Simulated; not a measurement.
C₃H₇O (charge -1), singlet: a pair in one relaxed arrangement.

The input file, in.yaml:

```yaml
crystal:
  periodic: [false, false, false]
  atoms:
    - {symbol: O, position_ang: [0.632134, -0.668295, -2.504147]}
    - {symbol: H, position_ang: [-0.024787, -0.562085, -3.199212]}
    - {symbol: C, position_ang: [0.355678, -0.458512, 1.093197]}
    - {symbol: C, position_ang: [0.377698, 0.668137, 0.106786]}
    - {symbol: C, position_ang: [-0.922170, 0.230176, 0.710213]}
    - {symbol: H, position_ang: [0.535040, -1.448066, 0.688733]}
    - {symbol: H, position_ang: [0.731892, -0.296370, 2.099572]}
    - {symbol: H, position_ang: [0.532177, 0.363897, -0.950392]}
    - {symbol: H, position_ang: [0.786660, 1.617294, 0.443869]}
    - {symbol: H, position_ang: [-1.402328, 0.853893, 1.459133]}
    - {symbol: H, position_ang: [-1.601896, -0.300168, 0.052148]}
basis:
  gaussian: {orbitals: "def2-TZVPPD.json"}
total_charge: -1
hamiltonian: {xc: {name: revPBE}, dispersion: d4}
```

The basis file named in the input lies beside it (Basis Set Exchange, JSON).

Run by:

```bash
dft run in.yaml --threads 4 --pin off --events-out ev --progress --plain --max-ram 9574MiB
```

Output of the program:

```
Functional definition: revPBE
  name "revPBE"
  cite "Zhang & Yang, Phys. Rev. Lett. 80, 890 (1998) doi:10.1103/PhysRevLett.80.890"
  cite "Perdew, Burke & Ernzerhof, Phys. Rev. Lett. 77, 3865 (1996) doi:10.1103/PhysRevLett.77.3865"
  parameter kappa = 1.245
  parameter beta = 0.06672455060314922
  exchange = pbe_x(kappa = kappa, mu = beta*pi^2/3)
  correlation = pbe_c(beta = beta)
1119 factors; their error is unknown
mean field evaluation 1: about -5263.0539 eV, gradient 6.2e1 eV
mean field evaluation 2: about -5088.2267 eV, gradient 1.8e2 eV
mean field evaluation 4: about -5270.6575 eV, gradient 1.8e1 eV
mean field evaluation 8: about -5271.7635 eV, gradient 2.6e-1 eV
mean field evaluation 16: about -5271.7226 eV, gradient 7.0e-4 eV
mean field -5271.72258099 eV, -193.7322315496 hartree, gradient 3.5e-5 eV, S^2 0.000000; 0 other end points of the search recorded, 0 dependent functions left out
reference -5271.72264984 eV, -193.7322340796 hartree; 17, 17 occupied and 253, 253 virtual orbitals, 1119 factors
Total energy: -5272.32776420 eV, -193.7544716223 hartree
```

The run took 2 s on 4 CPU threads of an Arm Neoverse V2 (shared host), with 0.6 GiB of host memory at its peak.
